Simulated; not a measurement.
## Data sheet: Mo2C (DFT)

Mo2C:
```xyz
12
Lattice="4.7075 0.0000 0.0000 0.0000 6.0038 0.0000 0.0000 0.0000 5.1771" Properties=species:S:1:pos:R:3 pbc="T T T"
Mo     1.1545     5.2723     0.4131
Mo     3.5530     0.7315     4.7640
Mo     1.1993     3.7334     3.0017
Mo     3.5082     2.2704     2.1754
Mo     3.5082     3.7334     4.7640
Mo     1.1993     2.2704     0.4131
Mo     3.5530     5.2723     2.1754
Mo     1.1545     0.7315     3.0017
C      2.3537     5.2648     3.8828
C      2.3537     0.7390     1.2943
C      0.0000     3.7409     1.2943
C      0.0000     2.2629     3.8828
```

Space group Pbcn (No. 60); conventional cell a = 4.7075 Å, b = 6.0038 Å, c = 5.1771 Å, α = β = γ = 90.00°.

Method: PBEsol in a plane-wave PAW code. Structure relaxed to zero pressure with the same functional. Other levels are named where they apply.

**Cell and energy**

```
Item                                                          Result
-----------------------------------------------------  -------------
Volume per atom                                             12.19 Å³
Density                                                   9.26 g/cm³
Formation energy from the elements (no fitted shifts)  -0.20 eV/atom
```

**Electronic structure**

```
Item                                                                         Value
------------------------------------  --------------------------------------------
Electronic character                                             metallic (no gap)
Density of states at the Fermi level  0.57 states/eV per atom (mean over ±0.08 eV)
Gap with spin–orbit coupling                                       none (metallic)
```

**Mechanics**

```
Item                                    Value
----------------------------------  ---------
Bulk modulus (Birch–Murnaghan fit)  3130 kbar
Pressure derivative B′                    4.5
```

**Phonons**

```
Item                                           Result
-----------------------------  ----------------------
Highest zone-centre frequency               714 cm^-1
Zone-centre stability          no imaginary mode at Γ
```

Measured values beside these (the calculation is for a static lattice, so differences also hold thermal and zero-point effects unless the basis says static lattice):

```tsv
quantity	measured	PBEsol	basis and source
ΔH_f (eV/atom)	-0.12	-0.20	room temperature; 298 K; as given in Amanda Wang, Ryan Kingsbury, Matthew McDermott et al., Scientific Reports (2021), doi:10.1038/s41598-021-94550-5
```

The workflow started from a Materials Project entry (that database holds measured and hypothetical structures alike); the Crystallography Open Database files this formula in space group No. 60, but the cells were not matched. Its standing as an ambient phase is unchecked. The PBEsol relaxation kept the symmetry of its start. No spin polarisation was allowed. As this level gives no gap, phonon frequencies hold no LO–TO term and depend on the k-mesh and smearing (Fermi–Dirac, 0.1 eV here). The references are the lowest solids computed at this level, not always the standard phases. Scalar-relativistic: spin–orbit coupling is off unless named, which matters more the heavier the elements.

Potentials: the later of the program's two PAW sets.
